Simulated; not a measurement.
## Polymorphs of ScPt

Computed with DFT PBE, scalar-relativistic, plane waves, PAW. All cells share a 420 eV cutoff and Γ-centred k meshes spaced at most 0.3 Å⁻¹ (0.19 for metals, 2π included).

These are static lattice energies at zero pressure. The comparison covers the computed candidates alone. For metals, differences of a few meV/atom aren't resolved. Spin–orbit coupling is left out. No run is spin-polarised.

| # | started from | space group | atoms | V (Å³/atom) | ΔE (meV/atom) | gap on mesh (eV) |
| --- | --- | --- | --- | --- | --- | --- |
| 1 | database cell | Pm-3m (No. 221) | 2 | 18.0 | 0 | 0.00 |
| 2 | rock salt type | Fm-3m (No. 225) | 2 | 20.2 | 262 | 0.00 |
| 3 | zinc blende type | F-43m (No. 216) | 2 | 26.9 | 815 | 0.00 |

The lowest structure: Space group Pm-3m (No. 221), cubic, a = 3.303 Å. Sc has 8 Pt at 2.86 Å and 6 Sc at 3.30 Å; Pt has 8 Sc at 2.86 Å and 6 Pt at 3.30 Å. Its energy against the elements is -1.22 eV/atom. The zero of energy is the lowest elemental structures computed at the same level; no fitted shifts are applied.

```cif
data_structure
_symmetry_space_group_name_H-M 'Pm-3m'
_symmetry_Int_Tables_number 221
_cell_length_a 3.3034
_cell_length_b 3.3034
_cell_length_c 3.3034
_cell_angle_alpha 90.000
_cell_angle_beta 90.000
_cell_angle_gamma 90.000
_cell_volume 36.05
loop_
_atom_site_label
_atom_site_type_symbol
_atom_site_symmetry_multiplicity
_atom_site_Wyckoff_symbol
_atom_site_fract_x
_atom_site_fract_y
_atom_site_fract_z
_atom_site_occupancy
Sc1 Sc 1 b 0.50000 0.50000 0.50000 1
Pt1 Pt 1 a 0.00000 0.00000 0.00000 1
```

The second: Space group Fm-3m (No. 225), cubic, a = 5.449 Å. Sc has 6 Pt at 2.72 Å; around Pt lie 6 Sc at 2.72 Å.

Timing: 10 of the runs behind this took 4.2 to 91 s of wall time each (median 27 s), on 1 to 4 threads of various AMD EPYC, Arm Neoverse and Intel Xeon processors (where recorded). Launch command of the longest: `dft run input.yaml --threads 1 --pin off --max-ram 2560MiB --backend cpu --events-out ev --progress --plain --runs-dir out`. Some hosts were shared with other jobs. The program was a development build.
